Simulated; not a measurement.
In plane-wave PAW LDA, AlN in the zinc blende structure (F-43m) relaxes to a = 4.342 Å. Al has 4 nearest neighbours from 1.88 Å (tetrahedral); N has 4 nearest neighbours from 1.88 Å (tetrahedral). Its formation energy from the elements is -1.64 eV/atom, with no fitted shifts.

The Kohn–Sham gap is 3.25 eV (indirect). The valence maximum lies at Γ and the conduction minimum at X (3 equivalent valleys). Electrons at the band edge weigh 0.32, 0.32, 0.52 mₑ (principal values).

The bulk modulus is 210 GPa. The relaxed-ion elastic constants in GPa are C11 = 300, C12 = 165, C44 = 187. The elastic constants imply a Debye temperature near 931 K. Perturbation theory gives ε∞ = 4.54. Letting the ions move raises it to ε0 = 8.36. Born charges are Al +2.54, N -2.54 e. The phonon dispersion is stable (no imaginary branch). Without the LO–TO term the highest mode at Γ lies at 19.93 THz.

Measured, for comparison: gap (eV) 5.34 [temperature not stated; as given in Daiki Deguchi, Kazunori Sato, Hiori Kino et al., Japanese Journal of Applied Physics (2016), arXiv:1512.06930] against 3.25. The calculation is for a static lattice.

Symmetry was held in the LDA relaxation. The references are the lowest solids computed at this level, not always the standard phases (solids in place of the gases).

Potentials: the earlier of the program's two PAW sets. The files were generated under PBE; for other functionals the program regenerates the frozen cores, and for LDA and PBEsol the local potential too.
